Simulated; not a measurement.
**How hard is it to compress?**

Candidates compared on computed values. Bulk modulus and its pressure derivative give the pressure that a small compression needs; a soft, simple solid makes a sensitive pressure gauge, a stiff one a good anvil or seat.

The yardstick is fcc Au. Hydrostatic compression by 5 % of the volume (V₀/V = 1.0526), no change of phase.

**Data**

Computed with a plane-wave PAW program. B₀, B₀′: r²SCAN, Birch–Murnaghan fit of energy against volume; volume per atom: r²SCAN, relaxed cell.

Definitions used: linear estimate = B₀ × compression; P = (B₀/B₀′)[(V₀/V)^B₀′ − 1]; modulus under load = B₀ + B₀′P; relative pressure = P/P_ref.

| crystal | B₀ (GPa) | B₀′ | V (Å³/atom) | measured B₀ (GPa) | linear estimate (GPa) | Murnaghan pressure (GPa) | modulus there (GPa) | pressure (relative) |
|---|---|---|---|---|---|---|---|---|
| CuCl (zinc blende) | 56.8 | 5.0 | 19.22 | 38.1 | 2.8 | 3.319 | 73.4 | 0.36 |
| AgBr (rock salt) | 45.4 | 5.2 | 24.20 | 43.8 | 2.3 | 2.667 | 59.3 | 0.29 |
| TaC (rock salt) | 339 | 4.2 | 11.10 | – | 17 | 19.39 | 420 | 2.1 |
| NbSi (rock salt) | 155 | 4.0 | 16.95 | – | 7.8 | 8.819 | 190 | 0.96 |
| fcc Au, reference | 153 | 5.9 | 17.53 | 182 | 7.7 | 9.159 | 207 | 1.00 |

Started from generated or typed cells, with no claim that the phase is known: NbSi (rock salt). Runs started from generated or typed cells of the structure named: TaC; fcc Au. Spin–orbit coupling is left out unless named.

**Worked example**

Worked for TaC:

linear estimate: 339 × 5/100 = 17 GPa; P = (339/4.2) × (1.0526^4.2 − 1) = 19.39 GPa; modulus there: 339 + 4.2 × 19.39 = 420 GPa; relative pressure: 19.39/9.159 = 2.1.

**Result**

By relative pressure (highest first): TaC (2.1 ± 0.70), fcc Au (1.00 ± 0.33) ≈ NbSi (rock salt) (0.96 ± 0.32), CuCl (0.36 ± 0.12) ≈ AgBr (0.29 ± 0.096). The ± follows from allowances picked for this note (B₀ 33 %, the scatter of the misses shown about their mean, B₀′ 0.4), carried to first order and added in quadrature, each row's own inputs moving alone; ≈ joins neighbours closer than their two ± added in quadrature.

B₀, computed minus measured: CuCl +49 %, AgBr +4 %, fcc Au −16 %. With the measured B₀ in place of the computed one, relative pressure becomes fcc Au 1.00, AgBr 0.24, CuCl 0.20, which reorders only rows that stay tied. The measured values are not all on one basis (see the sources).

**Caveats**

B₀′ is the least certain number of such a fit, often by half a unit. Where several phases of a formula are at hand, those over 0.1 eV/atom above the lowest were not drawn (by r²SCAN where it compared them, else by the largest value; a layered or molecular lowest phase counts only with a dispersion term); other phases could lie lower still. The rows are a sample and no shortlist: familiar crystals first, some related and some not, whatever their agreement with measurement; tables with many equal figures were not kept. Limits of the draw: no layered crystals, B₀′ of 2 to 8; no unfamiliar magnets, and cubic perovskites only if shown or known to be stable. As a rule kept out of such tables: 4f compounds, open-shell compounds run without a Hubbard term, cells found unstable in the tests at hand, cells close to a higher symmetry, and runs set to a pressure or over 12 % in volume from the crystal's fullest run. A dash marks a value that is not given here.

A measured value of the kinds listed is shown where the reference table holds a checked lead value of that kind for the structure, not marked there as doubtful, approximate or recalled, whatever its agreement with ours; values from the Materials Project, the COD, web pages and sources after 2024 are not used, and direct gaps only where our runs find the gap direct. Measured values: CuCl B₀ (temperature not stated), as given in Gopakumar et al. 2017, arXiv:1612.07068. AgBr B₀ (below room temperature; 195 K), as given in Jochym et al. 2001, arXiv:1301.6254. fcc Au B₀ (static lattice; 0 K value with the zero-point phonon effect removed), as given in Mejia-Rodriguez et al. 2018, arXiv:1807.09216. Differences from them hold thermal and zero-point effects unless the basis says static lattice.
